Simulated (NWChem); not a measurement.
**C2H2O (ethenone) at SVWN5/jorge-DZP**

Wanted: energy and one-electron properties of C2H2O (ethenone). 

The calculation is run with NWChem 7.3.0.

### 1 The system as given

The species is C2H2O (5 atoms), meant as a singlet with charge 0. SMILES: `C=C=O`. The shape is that of a PBE0-D4/def2-TZVP optimisation.

Bond lengths: C1–C2 1.307 Å, C2–O3 1.156 Å, C1–H4 1.080 Å, C1–H5 1.080 Å. Angles: C1–C2–O3 180.0°, C2–C1–H4 119.5°, C2–C1–H5 119.5°, H4–C1–H5 121.1°.

### 2 The charge distribution at SVWN5/jorge-DZP

The input, test.nw:

```
start test
memory stack 880 mb heap 220 mb global 1100 mb

geometry noautosym nocenter noautoz
C    -0.361800    0.279000   -0.270700
C     0.535300   -0.429800    0.362500
O     1.329000   -1.057000    0.922700
H    -1.204100   -0.217300   -0.729100
H    -0.248500    1.351400   -0.326800
end

basis spherical bse
* library jorge-DZP
end

dft
xc slater vwn_5
mult 1
grid fine
convergence energy 1e-08
maxiter 100
mulliken
noprint "final vectors analysis"
end

property
dipole
quadrupole
mulliken
end

task dft property
```

On the command line:

```console
nwchem test.nw > test.out
```

Q: Predict the results. Wanted: total energy; dipole moment.

**Answer.** As computed:

Level: SVWN5/jorge-DZP.

| quantity | value |
| --- | --- |
| total energy | -151.36769 Eh |
| dipole moment | 1.31 D |

What this shows: Mulliken charges run from -0.30 on C1 to +0.13 on H5; they depend strongly on the basis. Experiment gives 1.42 D for the dipole moment (NIST CCCBDB), so the computed value is 0.11 D (8 %) too low.

**Sources of the measured values.**

NIST CCCBDB quotes, for the gas: dipole moment 1.42 D.

Time and hardware: the NWChem run behind this (5 atoms in its input) took 7.5 s of wall time on one thread of Intel Xeon Platinum 8259CL (Skylake/Cascade Lake). The host was shared with other jobs, which can slow a run.
